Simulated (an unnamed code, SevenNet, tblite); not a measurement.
## How well does each level of theory give the lattice constant a of zinc-blende CuCl?

Reference value: 5.409 Å (measured, low temperature, extrapolated to low temperature; as tabulated in arXiv:1206.3780).

| level (code) | value (Å) | difference (%) |
|---|---|---|
| IPEA1-xTB (tblite) | 5.612 | +3.75 |
| SevenNet-l3i5 | 5.400 | -0.17 |
| LDA (unnamed code) | 5.208 | -3.72 |
| PBE (unnamed code) | 5.424 | +0.28 |
| PBEsol (unnamed code) | 5.290 | -2.20 |
| PBE-D4 (unnamed code) | 5.340 | -1.28 |
| B3LYP (VWN-RPA form) (unnamed code) | 5.547 | +2.55 |
| PBE0 (unnamed code) | 5.442 | +0.61 |
| Hartree–Fock (unnamed code) | 5.874 | +8.60 |

Leaving aside IPEA1-xTB (doubt noted below): Once the reference is moved by up to 0.33 % (a margin picked here for doubts on the reference and the settings, and for temperature and zero-point motion) and values within 0.10 % count as equal, the nearest can be SevenNet-l3i5 (-0.17 %) or PBE (+0.28 %). Farthest off among them: Hartree–Fock (+8.60 %).

The reference isn't brought to a static lattice, while the calculations are for one, so the differences are not the levels' errors alone. A static lattice is as a rule a little smaller than the measured one.  IPEA1-xTB: this parameter set was refitted to ionisation energies, not structures. IPEA1-xTB: the run uses a supercell at the zone centre in place of a k mesh. Hartree–Fock: the cell's volume is over a tenth larger than the measured one, in the same zinc-blende structure; the method leaves out electron correlation, dispersion included. Cutoffs and k meshes differ between the levels. The unnamed code's density-functional and Hartree–Fock values are scalar-relativistic unless marked +SOC, with PAW data made under PBE.

Machine-learned potentials (SevenNet-l3i5) are trained on DFT data: a solid inside that data is no test of them.

Differences are worked out from the printed values.

The unnamed code is a first-principles code.
